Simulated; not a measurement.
**The magnesium atom (singlet): density functionals in STO-3G**

Aim: run the magnesium atom (singlet) with a set of functionals in one basis and compare levels, spin and time.

Computed with an electronic-structure code, Gaussian basis. Level: STO-3G, all electrons in the functionals, frozen cores in the correlation of double hybrids and RPA.

Plan: SPW92, PBE, BLYP, revPBE, r2SCAN, B97M-V, PBE0, B3LYP, r2SCANh, r2SCAN0, BHLYP, CAM-B3LYP, wB97X-V, wB97M-V, HSE06, B2PLYP, PBE-QIDH, RPA-PBE.

**1. The atom**

A free atom, in its lowest state of this spin that the program finds.

1 atom, charge 0, spin multiplicity 1.

No dispersion term is added; B97M-V, wB97X-V, wB97M-V hold VV10 nonlocal correlation. B3LYP takes the VWN-RPA correlation. HSE06 is the plane-wave form.

**2. SPW92 (restricted)**

File in.yaml:

```yaml
crystal:
  periodic: [false, false, false]
  atoms:
    - {symbol: Mg, position_ang: [0.000000, 0.000000, 0.000000]}
basis:
  gaussian: {orbitals: STO-3G}
hamiltonian: {xc: {name: SPW92}}
```

Started as:

```sh
dft run in.yaml --threads 1 --pin off --events-out ev --progress --plain --max-ram 2393MiB
```

The program printed:

```text
Functional definition: SPW92
  name "SPW92"
  cite "Dirac, Proc. Camb. Phil. Soc. 26, 376 (1930) doi:10.1017/S0305004100016108"
  cite "Slater, Phys. Rev. 81, 385 (1951) doi:10.1103/PhysRev.81.385"
  cite "Perdew & Wang, Phys. Rev. B 45, 13244 (1992) doi:10.1103/PhysRevB.45.13244"
  exchange = slater_x
  correlation = pw_c
35 factors; integrals over basis functions are off by at most 6.0e-5 eV
mean field evaluation 1: about -5346.6299 eV, gradient 4.8e0 eV
mean field evaluation 2: about -5346.6578 eV, gradient 2.5e0 eV
mean field evaluation 4: about -5346.6691 eV, gradient 8.5e-4 eV
mean field evaluation 8: about -5346.6691 eV, gradient 1.1e-5 eV
mean field -5346.66905541 eV, -196.4864636839 hartree, gradient 1.1e-5 eV, S^2 0.000000; 0 other end points of the search recorded, 0 dependent functions left out
reference -5346.66906776 eV, -196.4864641377 hartree; 6, 6 occupied and 3, 3 virtual orbitals, 35 factors
Total energy: -5346.66906776 eV, -196.4864641377 hartree
```

It took 0.12 s on 1 thread of Intel Xeon Platinum 8488C, shared host.

**3. PBE (restricted)**

Changes to in.yaml since step 2:

```diff
@@ -6,2 +6,3 @@
   gaussian: {orbitals: STO-3G}
-hamiltonian: {xc: {name: SPW92}}
+hamiltonian: {xc: {name: PBE}}
+output: {orbitals: {seedname: orbitals}}
```

Same command.

The program printed:

```text
Functional definition: PBE
  name "PBE"
  cite "Perdew, Burke & Ernzerhof, Phys. Rev. Lett. 77, 3865 (1996) doi:10.1103/PhysRevLett.77.3865"
  parent pbe
  parameter kappa = 0.804
  parameter beta = 0.06672455060314922
  exchange = pbe_x(kappa = kappa, mu = beta*pi^2/3)
  correlation = pbe_c(beta = beta)
35 factors; integrals over basis functions are off by at most 6.0e-5 eV
mean field evaluation 1: about -5369.2528 eV, gradient 3.9e0 eV
mean field evaluation 2: about -5369.2716 eV, gradient 2.0e0 eV
mean field evaluation 4: about -5369.2788 eV, gradient 4.4e-4 eV
mean field evaluation 8: about -5369.2787 eV, gradient 3.4e-6 eV
mean field -5369.27874061 eV, -197.3173542897 hartree, gradient 3.4e-6 eV, S^2 0.000000; 0 other end points of the search recorded, 0 dependent functions left out
reference -5369.27875370 eV, -197.3173547705 hartree; 6, 6 occupied and 3, 3 virtual orbitals, 35 factors
Total energy: -5369.27875370 eV, -197.3173547705 hartree
```

It took 0.15 s on 1 thread of Intel Xeon Platinum 8488C, shared host.

**4. BLYP (restricted)**

File in.yaml:

```yaml
crystal:
  periodic: [false, false, false]
  atoms:
    - {symbol: Mg, position_ang: [0.000000, 0.000000, 0.000000]}
basis:
  gaussian: {orbitals: STO-3G}
hamiltonian: {xc: {name: BLYP}}
```

The command is unchanged.

The program printed:

```text
Functional definition: BLYP
  name "BLYP"
  cite "Becke, Phys. Rev. A 38, 3098 (1988) doi:10.1103/PhysRevA.38.3098"
  cite "Lee, Yang & Parr, Phys. Rev. B 37, 785 (1988) doi:10.1103/PhysRevB.37.785"
  parameter beta = 0.0042
  parameter a = 0.04918
  parameter b = 0.132
  parameter c = 0.2533
  parameter d = 0.349
  exchange = b88_x(beta = beta)
  correlation = lyp_c(a = a, b = b, c = c, d = d)
35 factors; integrals over basis functions are off by at most 6.0e-5 eV
mean field evaluation 1: about -5372.5364 eV, gradient 4.0e0 eV
mean field evaluation 2: about -5372.5564 eV, gradient 2.1e0 eV
mean field evaluation 4: about -5372.5642 eV, gradient 5.4e-4 eV
mean field evaluation 8: about -5372.5641 eV, gradient 3.6e-6 eV
mean field -5372.56412453 eV, -197.4380899218 hartree, gradient 3.6e-6 eV, S^2 0.000000; 0 other end points of the search recorded, 0 dependent functions left out
reference -5372.56427986 eV, -197.4380956299 hartree; 6, 6 occupied and 3, 3 virtual orbitals, 35 factors
Total energy: -5372.56427986 eV, -197.4380956299 hartree
```

It took 0.12 s on 1 thread of Intel Xeon Platinum 8488C, shared host.

**5. revPBE (restricted)**

Changes to in.yaml since step 4:

```diff
@@ -6,2 +6,2 @@
   gaussian: {orbitals: STO-3G}
-hamiltonian: {xc: {name: BLYP}}
+hamiltonian: {xc: {name: revPBE}}
```

Same command.

The program printed:

```text
Functional definition: revPBE
  name "revPBE"
  cite "Zhang & Yang, Phys. Rev. Lett. 80, 890 (1998) doi:10.1103/PhysRevLett.80.890"
  cite "Perdew, Burke & Ernzerhof, Phys. Rev. Lett. 77, 3865 (1996) doi:10.1103/PhysRevLett.77.3865"
  parameter kappa = 1.245
  parameter beta = 0.06672455060314922
  exchange = pbe_x(kappa = kappa, mu = beta*pi^2/3)
  correlation = pbe_c(beta = beta)
35 factors; integrals over basis functions are off by at most 6.0e-5 eV
mean field evaluation 1: about -5371.5484 eV, gradient 3.7e0 eV
mean field evaluation 2: about -5371.5657 eV, gradient 1.9e0 eV
mean field evaluation 4: about -5371.5721 eV, gradient 3.3e-4 eV
mean field evaluation 8: about -5371.5721 eV, gradient 1.9e-6 eV
mean field -5371.57208511 eV, -197.4016331454 hartree, gradient 1.9e-6 eV, S^2 0.000000; 0 other end points of the search recorded, 0 dependent functions left out
reference -5371.57210138 eV, -197.4016337433 hartree; 6, 6 occupied and 3, 3 virtual orbitals, 35 factors
Total energy: -5371.57210138 eV, -197.4016337433 hartree
```

Run time: 0.15 s. Hardware: 1 thread of Intel Xeon Platinum 8488C, shared host.

**6. r2SCAN (restricted)**

Changes to in.yaml since step 5:

```diff
@@ -6,2 +6,2 @@
   gaussian: {orbitals: STO-3G}
-hamiltonian: {xc: {name: revPBE}}
+hamiltonian: {xc: {name: r2SCAN}}
```

The command is unchanged.

The program printed:

```text
Functional definition: r2SCAN
  name "r2SCAN"
  cite "Furness, Kaplan, Ning, Perdew & Sun, J. Phys. Chem. Lett. 11, 8208 (2020) doi:10.1021/acs.jpclett.0c02405"
  cite "Furness, Kaplan, Ning, Perdew & Sun, J. Phys. Chem. Lett. 11, 9248 (2020) doi:10.1021/acs.jpclett.0c03077"
  parent r2scan
  parameter k0 = 0.174
  parameter k1 = 0.065
  parameter a1 = 4.9479
  exchange = r2scan_x(k0 = k0, k1 = k1, a1 = a1)
  correlation = r2scan_c
35 factors; integrals over basis functions are off by at most 6.0e-5 eV
mean field evaluation 1: about -5371.8810 eV, gradient 2.9e0 eV
mean field evaluation 2: about -5371.8919 eV, gradient 1.3e0 eV
mean field evaluation 4: about -5371.8948 eV, gradient 5.6e-3 eV
mean field -5371.89475892 eV, -197.4134911893 hartree, gradient 3.2e-6 eV, S^2 0.000000; 0 other end points of the search recorded, 0 dependent functions left out
reference -5371.89476218 eV, -197.4134913092 hartree; 6, 6 occupied and 3, 3 virtual orbitals, 35 factors
Total energy: -5371.89476218 eV, -197.4134913092 hartree
```

Wall time 0.48 s (1 thread of Intel Xeon Platinum 8488C, shared host).

**7. B97M-V (restricted)**

Changes to in.yaml since step 6:

```diff
@@ -6,2 +6,2 @@
   gaussian: {orbitals: STO-3G}
-hamiltonian: {xc: {name: r2SCAN}}
+hamiltonian: {xc: {name: B97M-V}}
```

Launched as before.

The program printed, shortened:

```text
Functional definition: B97M-V
  name "B97M-V"
  cite "Mardirossian & Head-Gordon, J. Chem. Phys. 142, 074111 (2015) doi:10.1063/1.4907719"
  cite "Becke, J. Chem. Phys. 107, 8554 (1997) doi:10.1063/1.475007"
  cite "Vydrov & Van Voorhis, J. Chem. Phys. 133, 244103 (2010) doi:10.1063/1.3521275"
  # Of w^i u^j: cxij and so on, Table III.
[...]
  gx(w, u) = cx00 + cx01*u + cx02*u^2 + (cx10 + cx11*u)*w
  gss(w, u) = css00 + css02*u^2 + css10*w + (css32*w^3 + css42*w^4)*u^2
  gos(w, u) = cos00 + cos01*u + cos03*u^3 + cos10*w + cos32*w^3*u^2
[...]
      + integral(e_c_pw_mod_opposite_spin*gos(b97_w_opposite, b97_u_opposite)) + vv10(b, c)
35 factors; integrals over basis functions are off by at most 6.0e-5 eV
[...]
mean field -5372.35154088 eV, -197.4302776167 hartree, gradient 4.1e-5 eV, S^2 0.000000; 0 other end points of the search recorded, 0 dependent functions left out
reference -5372.35155944 eV, -197.4302782989 hartree; 6, 6 occupied and 3, 3 virtual orbitals, 35 factors
Total energy: -5372.35155944 eV, -197.4302782989 hartree
```

It took 0.48 s on 1 thread of Intel Xeon Platinum 8488C, shared host.

**8. PBE0 (restricted)**

Changes to in.yaml since step 7:

```diff
@@ -6,2 +6,3 @@
   gaussian: {orbitals: STO-3G}
-hamiltonian: {xc: {name: B97M-V}}
+hamiltonian: {xc: {name: PBE0}}
+output: {orbitals: {seedname: orbitals}}
```

Launched as before.

The program printed:

```text
Functional definition: PBE0
  name "PBE0"
  cite "Adamo & Barone, J. Chem. Phys. 110, 6158 (1999) doi:10.1063/1.478522"
  cite "Perdew, Burke & Ernzerhof, Phys. Rev. Lett. 77, 3865 (1996) doi:10.1103/PhysRevLett.77.3865"
  parent pbe
  parameter a = 0.25
  parameter kappa = 0.804
  parameter beta = 0.06672455060314922
  exchange = (1 - a)*pbe_x(kappa = kappa, mu = beta*pi^2/3) + a*exact_x
  correlation = pbe_c(beta = beta)
35 factors; integrals over basis functions are off by at most 6.0e-5 eV
mean field evaluation 1: about -5370.0999 eV, gradient 1.9e0 eV
mean field evaluation 2: about -5370.1053 eV, gradient 7.3e-1 eV
mean field evaluation 4: about -5370.1064 eV, gradient 4.0e-3 eV
mean field -5370.10638159 eV, -197.3477695348 hartree, gradient 2.0e-5 eV, S^2 0.000000; 0 other end points of the search recorded, 0 dependent functions left out
reference -5370.10639136 eV, -197.3477698937 hartree; 6, 6 occupied and 3, 3 virtual orbitals, 35 factors
Total energy: -5370.10639136 eV, -197.3477698937 hartree
```

It took 0.15 s on 1 thread of Intel Xeon Platinum 8488C, shared host.

**9. B3LYP (restricted)**

File in.yaml:

```yaml
crystal:
  periodic: [false, false, false]
  atoms:
    - {symbol: Mg, position_ang: [0.000000, 0.000000, 0.000000]}
basis:
  gaussian: {orbitals: STO-3G}
hamiltonian: {xc: {name: B3LYP}}
```

The command is unchanged.

The program printed:

```text
Functional definition: B3LYP
  name "B3LYP"
  cite "Stephens, Devlin, Chabalowski & Frisch, J. Phys. Chem. 98, 11623 (1994) doi:10.1021/j100096a001"
  cite "Becke, Phys. Rev. A 38, 3098 (1988) doi:10.1103/PhysRevA.38.3098"
  cite "Lee, Yang & Parr, Phys. Rev. B 37, 785 (1988) doi:10.1103/PhysRevB.37.785"
  cite "Vosko, Wilk & Nusair, Can. J. Phys. 58, 1200 (1980) doi:10.1139/p80-159"
  parameter a0 = 0.2
  parameter ax = 0.72
  parameter ac = 0.81
  exchange = (1 - a0 - ax)*slater_x + ax*b88_x + a0*exact_x
  correlation = (1 - ac)*vwn_rpa_c + ac*lyp_c
35 factors; integrals over basis functions are off by at most 6.0e-5 eV
mean field evaluation 1: about -5373.2601 eV, gradient 2.4e0 eV
mean field evaluation 2: about -5373.2680 eV, gradient 9.6e-1 eV
mean field evaluation 4: about -5373.2697 eV, gradient 3.5e-3 eV
mean field -5373.26966930 eV, -197.4640182139 hartree, gradient 1.9e-5 eV, S^2 0.000000; 0 other end points of the search recorded, 0 dependent functions left out
reference -5373.26978380 eV, -197.4640224216 hartree; 6, 6 occupied and 3, 3 virtual orbitals, 35 factors
Total energy: -5373.26978380 eV, -197.4640224216 hartree
```

Wall time 0.18 s (1 thread of Intel Xeon Platinum 8488C, shared host).

**10. r2SCANh (restricted)**

Changes to in.yaml since step 9:

```diff
@@ -6,2 +6,2 @@
   gaussian: {orbitals: STO-3G}
-hamiltonian: {xc: {name: B3LYP}}
+hamiltonian: {xc: {name: r2SCANh}}
```

Same command.

The program printed:

```text
Functional definition: r2SCANh
  name "r2SCANh"
  cite "Bursch, Neugebauer, Ehlert & Grimme, J. Chem. Phys. 156, 134105 (2022) doi:10.1063/5.0086040"
  cite "Furness, Kaplan, Ning, Perdew & Sun, J. Phys. Chem. Lett. 11, 8208 (2020) doi:10.1021/acs.jpclett.0c02405"
  cite "Furness, Kaplan, Ning, Perdew & Sun, J. Phys. Chem. Lett. 11, 9248 (2020) doi:10.1021/acs.jpclett.0c03077"
  parent r2scan
  parameter a = 0.1
  parameter k0 = 0.174
  parameter k1 = 0.065
  parameter a1 = 4.9479
  exchange = (1 - a)*r2scan_x(k0 = k0, k1 = k1, a1 = a1) + a*exact_x
  correlation = r2scan_c
35 factors; integrals over basis functions are off by at most 6.0e-5 eV
mean field evaluation 1: about -5371.9464 eV, gradient 2.3e0 eV
mean field evaluation 2: about -5371.9536 eV, gradient 9.3e-1 eV
mean field evaluation 4: about -5371.9549 eV, gradient 6.7e-3 eV
mean field -5371.95490562 eV, -197.4157015396 hartree, gradient 1.1e-5 eV, S^2 0.000000; 0 other end points of the search recorded, 0 dependent functions left out
reference -5371.95490861 eV, -197.4157016495 hartree; 6, 6 occupied and 3, 3 virtual orbitals, 35 factors
Total energy: -5371.95490861 eV, -197.4157016495 hartree
```

Wall time 0.42 s (1 thread of Intel Xeon Platinum 8488C, shared host).

(Part 1 of 2 ends here.)
